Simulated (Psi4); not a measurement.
# MP3/6-31+G(d,p) (density fitting, density fitting for correlation, Cartesian functions) run of HCN (hydrogen cyanide)

What is the vertical singlet–triplet gap of HCN (hydrogen cyanide) at MP3/6-31+G** (density fitting, density fitting for correlation, Cartesian functions)? 

Program for the calculation: Psi4 1.11.

3 further runs of the same task are left out: 3 that didn't finish.

**What is known from experiment.**

In solid argon at 5 K, infrared absorption places the bend of HCN at 720.9 ± 0.2 cm⁻¹, the C–N stretch of the isolated molecule at 2093.1 cm⁻¹ and the C–H stretch at 3305.5 ± 0.2 cm⁻¹ [3]. Gaseous HCN formed by 193 nm photolysis of methyl cyanoformate emits near 700 cm⁻¹ (bend), 1410 cm⁻¹ (bend overtone) and 3310 cm⁻¹ (C–H stretch), bands that emerge only after spectral reconstruction [1]. The two C–H positions agree within the 12 cm⁻¹ resolution of the emission spectra. The difference in the bend is no measure of the matrix shift, as the emission band lies at the edge of the detected range and the gas-phase fundamental is roughly 710 cm⁻¹. A harmonic calculation should place the C–H stretch roughly 130 cm⁻¹ above the observed fundamental. In circumstellar gas around V4334 Sgr, low-resolution absorption features at 14.03 and 14.14 µm are assigned to the 2ν₂–ν₂ hot band of H¹²CN and the Q branch of H¹³CN [2].

For HCN in a large excess of solid NH₃, isothermal infrared kinetics between 60 and 105 K give an Arrhenius activation energy of 2.7 ± 0.4 kJ/mol for the formation of NH₄⁺CN⁻, with a prefactor of only 0.016 s⁻¹ [4]. So small a prefactor suggests an effective energy for the ice, not the barrier of an elementary gas-phase step.

Sources

[1] "Predissociation of methyl cyanoformate: The HCN and HNC channels" (2016, arXiv:1606.06230)
[2] "The infrared view of dust and molecules around V4334 Sgr (Sakurai's Object): a 20-year retrospective" (2020, arXiv:2002.00907)
[3] "Cyanides, Isocyanides, and Hydrides of Zn, Cd and Hg from Metal Atom and HCN Reactions: Matrix Infrared Spectra and Electronic Structure Calculations" (2021, doi:10.1002/cphc.202100011)
[4] "The thermal reactivity of HCN and NH3 in interstellar ice analogues" (2012, arXiv:1210.7066)

The runs below aren't set against these values.

### 1 The system as given

HCN has 3 atoms, charge 0, and is taken as a singlet. SMILES: `C#N`. The shape is that of a PBE0-D4/def2-TZVP optimisation.

Bond lengths: C1–N2 1.146 Å, C1–H3 1.069 Å. Angles: N2–C1–H3 180.0°.

### 2 Energy and forces at MP3/6-31+G(d,p) (density fitting, density fitting for correlation, Cartesian functions)

The input, input.json:

```json
{
 "schema_name": "qcschema_input",
 "schema_version": 1,
 "molecule": {
  "schema_name": "qcschema_molecule",
  "schema_version": 2,
  "symbols": ["C", "N", "H"],
  "geometry": [-0.01058247, -0.04610932, -0.01058247, 0.47621098, 2.00499942, 0.48225811, -0.46562852, -1.9588901, -0.47148667],
  "molecular_charge": 0,
  "molecular_multiplicity": 1
 },
 "driver": "gradient",
 "model": {
  "method": "mp3",
  "basis": "6-31+G**"
 },
 "keywords": {
  "scf_type": "df",
  "mp_type": "df"
 }
}
```

Run with:

```sh
$ psi4 --qcschema input.json -n 1 --memory 1600MB
```

stdout:

```text
[...]
  Running in cs symmetry.
[...]
  Nuclear repulsion =   24.044168538358168
[...]
  Multiplicity = 1
[...]
  Nalpha       = 7
  Nbeta        = 7
[...]
    Number of basis functions: 43
[...]
   @DF-RHF iter   1:   -92.81585828854575   -8.87796e-01   1.06755e-02 ADIIS/DIIS
[...]
   @DF-RHF iter  12:   -92.87999701143841   -2.84217e-14   3.28068e-11 DIIS
[...]
    Orbital Energies [Eh]
    ---------------------
    Doubly Occupied:
       1Ap   -15.611505     2Ap   -11.300650     3Ap    -1.245237
       4Ap    -0.811948     5Ap    -0.581237     1App   -0.499639
       6Ap    -0.499639
[...]
  @DF-RHF Final Energy:   -92.87999701143841
   => Energetics <=
    Nuclear Repulsion Energy =             24.0441685383581678
    One-Electron Energy =                -172.7486208503640057
    Two-Electron Energy =                  55.8244553005674220
    Total Energy =                        -92.8799970114384053
[...]
 Multipole Moments:
 ------------------------------------------------------------------------------------
     Multipole            Electronic (a.u.)      Nuclear  (a.u.)        Total (a.u.)
 ------------------------------------------------------------------------------------
 L = 1.  Multiply by 2.5417464519 to convert [e a0] to [Debye]
 Dipole X            :         -0.0688216            0.4862544            0.4174328
 Dipole Y            :          0.2036990           -1.4432382           -1.2395392
 Dipole Z            :          0.0000000            0.0000000            0.0000000
 Magnitude           :                                                    1.3079402
[...]
	Warning: cc_lambda option is changed to TRUE
	For this residual convergence, default PCG convergence is:     1.00e-07
[...]
	DF-MP2 Total Energy (a.u.)         :   -93.17830878785624
[...]
	DF-MP3 Total Energy (a.u.)         :   -93.17921329525261
[...]
```

The result, in JSON:

```text
{
 "driver": "gradient",
 "model": {
  "method": "mp3",
  "basis": "6-31+G**"
 },
 "success": true,
 "return_result": [-0.011314086982593174, 0.03347902785525925, -8.724170412161173e-16, 0.009994760549535187, -0.0296432331302956, 1.3394469374699214e-15, 0.0013193264332034271, -0.0038357947245568624, -4.670299344337531e-16],
 "properties": {
  "calcinfo_nbasis": 43,
  "calcinfo_nmo": 43,
  "calcinfo_nalpha": 7,
  "calcinfo_nbeta": 7,
  "calcinfo_natom": 3,
  "nuclear_repulsion_energy": 24.044168538358168,
  "return_energy": -93.17921329525261,
  "return_gradient": [-0.011314086982593174, 0.03347902785525925, -8.724170412161173e-16, 0.009994760549535187, -0.0296432331302956, 1.3394469374699214e-15, 0.0013193264332034271, -0.0038357947245568624, -4.670299344337531e-16],
  "scf_one_electron_energy": -172.748620850364,
  "scf_two_electron_energy": 55.82445530056742,
  "scf_dipole_moment": [0.41743279635196584, -1.2395391965077238, 0.0],
  "scf_total_energy": -92.8799970114384,
  "scf_iterations": 12,
  "mp2_singles_energy": 0.0,
  "mp2_doubles_energy": -0.29831177641783313,
  "mp2_correlation_energy": -0.29831177641783313,
  "mp2_total_energy": -93.17830878785624
 }
}
```

Wall time 4.8 s (1 thread of Intel Xeon Platinum 8259CL at 2.50GHz (Skylake/Cascade Lake), shared host); peak memory 0.61 GiB.

### 3 The triplet

The input, input.json:

```json
{
  "schema_name": "qcschema_input",
  "schema_version": 1,
  "molecule": {
    "schema_name": "qcschema_molecule",
    "schema_version": 2,
    "symbols": ["C", "N", "H"],
    "geometry": [-0.01058247, -0.04610932, -0.01058247, 0.47621098, 2.00499942, 0.48225811, -0.46562852, -1.9588901, -0.47148667],
    "molecular_charge": 0,
    "molecular_multiplicity": 3
  },
  "driver": "gradient",
  "model": {
    "method": "mp3",
    "basis": "6-31+G**"
  },
  "keywords": {
    "reference": "uhf",
    "scf_type": "df",
    "mp_type": "df"
  }
}
```

Run with:

```sh
$ psi4 --qcschema input.json -n 1 --memory 1600MB
```

stdout:

```text
[...]
  Running in cs symmetry.
[...]
  Nuclear repulsion =   24.044168538358168
[...]
  Multiplicity = 3
[...]
  Nalpha       = 8
  Nbeta        = 6
[...]
    Number of basis functions: 43
[...]
   @DF-UHF iter   1:   -92.57269511782093   -6.44633e-01   7.08055e-03 ADIIS/DIIS
[...]
   @DF-UHF iter  23:   -92.62094904761810    4.26326e-14   6.37138e-11 DIIS
[...]
   @S^2 Observed:                2.073692526E+00
[...]
    Orbital Energies [Eh]
    ---------------------
    Alpha Occupied:
       1Ap   -15.676871     2Ap   -11.296950     3Ap    -1.313705
       4Ap    -0.849610     5Ap    -0.734826     6Ap    -0.640754
       1App   -0.571685     7Ap    -0.239543
    Alpha Virtual:
       8Ap     0.074560     2App    0.087839     9Ap     0.094835
      10Ap     0.125510     3App    0.183736    11Ap     0.193996
      12Ap     0.233884     4App    0.252594    13Ap     0.285958
      14Ap     0.356961    15Ap     0.708086    16Ap     0.840666
       5App    0.883985    17Ap     0.897439    18Ap     1.016945
      19Ap     1.110332     6App    1.125262    20Ap     1.267565
[...]
  @DF-UHF Final Energy:   -92.62094904761810
   => Energetics <=
    Nuclear Repulsion Energy =             24.0441685383581678
    One-Electron Energy =                -172.2333593624586570
    Two-Electron Energy =                  55.5682417764823740
    Total Energy =                        -92.6209490476180974
  UHF NO Occupations:
  HONO-2 :    1App 1.9693228
  HONO-1 :    6 Ap 1.0000000
[...]
 Multipole Moments:
 ------------------------------------------------------------------------------------
     Multipole            Electronic (a.u.)      Nuclear  (a.u.)        Total (a.u.)
 ------------------------------------------------------------------------------------
 L = 1.  Multiply by 2.5417464519 to convert [e a0] to [Debye]
 Dipole X            :         -0.4135366            0.4862544            0.0727178
 Dipole Y            :          1.2307992           -1.4432382           -0.2124390
 Dipole Z            :          0.0000000            0.0000000            0.0000000
 Magnitude           :                                                    0.2245400
[...]
	Warning: cc_lambda option is changed to TRUE
	For this residual convergence, default PCG convergence is:     1.00e-07
[...]
	DF-SCS-MP2 Total Energy (a.u.)     :   -92.85591817493176
	DF-SOS-MP2 Total Energy (a.u.)     :   -92.85284562519202
	DF-SCS(N)-MP2 Total Energy (a.u.)  :   -92.73135779713550
[...]
	DF-MP2 Total Energy (a.u.)         :   -92.86206327441124
[...]
	DF-MP3 Total Energy (a.u.)         :   -92.87802876797541
[...]
```

The result, in JSON:

```text
{
 "driver": "gradient",
 "model": {
  "method": "mp3",
  "basis": "6-31+G**"
 },
 "success": true,
 "return_result": [-0.056719367215968486, 0.1693454210360752, 1.1400106204503279e-14, 0.05429091201918368, -0.1617637150292115, -5.2780106871791034e-15, 0.0024284551968497547, -0.007581706007281586, -6.12209548246691e-15],
 "properties": {
  "calcinfo_nbasis": 43,
  "calcinfo_nmo": 43,
  "calcinfo_nalpha": 8,
  "calcinfo_nbeta": 6,
  "calcinfo_natom": 3,
  "nuclear_repulsion_energy": 24.044168538358168,
  "return_energy": -92.87802876797541,
  "return_gradient": [-0.056719367215968486, 0.1693454210360752, 1.1400106204503279e-14, 0.05429091201918368, -0.1617637150292115, -5.2780106871791034e-15, 0.0024284551968497547, -0.007581706007281586, -6.12209548246691e-15],
  "scf_one_electron_energy": -172.23335936245866,
  "scf_two_electron_energy": 55.568241776482374,
  "scf_dipole_moment": [0.07271783055130487, -0.21243898814334616, 0.0],
  "scf_total_energy": -92.6209490476181,
  "scf_iterations": 23,
  "mp2_same_spin_correlation_energy": -0.06273224404398439,
  "mp2_opposite_spin_correlation_energy": -0.17838198274916509,
  "mp2_singles_energy": 0.0,
  "mp2_doubles_energy": -0.24111422679314948,
  "mp2_correlation_energy": -0.24111422679314387,
  "mp2_total_energy": -92.86206327441124
 }
}
```

It took 5.4 s on 1 thread of Intel Xeon Platinum 8259CL at 2.50GHz (Skylake/Cascade Lake), shared host; peak memory 0.61 GiB.

### 4 What came out

At MP3/6-31+G** (density fitting, density fitting for correlation, Cartesian functions):

| quantity | value |
| --- | --- |
| singlet: total energy | -93.17921 Eh |
| singlet: HOMO energy (Hartree–Fock orbitals) | -13.60 eV |
| singlet: LUMO energy (Hartree–Fock orbitals) | 1.94 eV |
| singlet: HOMO–LUMO gap (Hartree–Fock orbitals) | 15.53 eV |
| singlet: correlation energy | -299.2 mEh |
| singlet: largest force on an atom | 1.817 eV/Å |
| triplet: total energy | -92.87803 Eh |
| triplet: HOMO energy (Hartree–Fock orbitals) (highest over α and β) | -6.52 eV |
| triplet: LUMO energy (Hartree–Fock orbitals) (lowest over α and β) | -1.00 eV |
| triplet: correlation energy | -257.1 mEh |
| triplet: ⟨S²⟩ of the reference determinant | 2.074 |
| triplet: largest force on an atom | 9.184 eV/Å |
| vertical energy of the triplet above the singlet | 8.196 eV |

**Reading.** At this shape the triplet lies 8.20 eV (791 kJ/mol) above the singlet. The largest force (singlet) is 1.82 eV/Å: the shape isn't a stationary point for this species at this level.
